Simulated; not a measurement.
Bulk crystal (Zr₂CN) after relaxation:

```yaml
crystal:
  lattice:
    - [1.64550, 0.95003, 5.37665]
    - [-1.64550, 0.95003, 5.37665]
    - [0.00000, -1.90006, 5.37665]
  atoms:
    - { symbol: Zr, position: [0.74914, 0.74914, 0.74914] }
    - { symbol: Zr, position: [0.25086, 0.25086, 0.25086] }
    - { symbol: C, position: [0.00000, 0.00000, 0.00000] }
    - { symbol: N, position: [0.50000, 0.50000, 0.50000] }
```

Miller indices refer to the conventional cell of R-3m (No. 166), a = 3.291 Å, b = 3.291 Å, c = 16.130 Å, α = 90.00°, β = 90.00°, γ = 120.00°.

Consider the (001) slab of 13 planes, 16.1 Å thick with 15 Å of vacuum as cut; outer planes N (top) and N (bottom), all atoms relaxed.

Level of theory: DFT PBE, scalar-relativistic, plane waves, PAW. Cutoff 420 eV; k points 12×12×1 on the computed 13-atom cell (Γ-centred); Gaussian smearing, width 0.10 eV; no spin polarisation. A dipole correction removes the field between periodic images along c.

The slab isn't stoichiometric (Zr6C3N4), so its surface energy depends on the chemical potentials; it is given with the excess atoms taken from the element's standard state, a limit at which the compound may itself be unstable, so the figure can be too low.

(1) Estimate the surface energy with the excess atoms taken from the elements.

(2) Predict the work function.

(3) The top two planes lie 1.358 Å apart in the bulk. How does relaxation change this?

Spin polarisation was left out, and a magnetic state may lie lower.

## Answers

(1) 2.18 J/m².

(2) 6.98 eV.

(3) The spacing becomes 0.775 Å (-42.9 %).

Timing: 7 of the runs behind this (inputs of 2 to 13 atoms) took 2.5 s to 6.4 min of wall time each (median 12 s), on one thread (processor not recorded). Of these: PBE single point (2 runs, 4 to 13 atoms), 12 to 56 s each; PBE cell relaxation (4 atoms), 72 s; PBE relaxation (13 atoms), 6.4 min. The times give a sense of scale, and aren't a controlled comparison. The program was a development build.
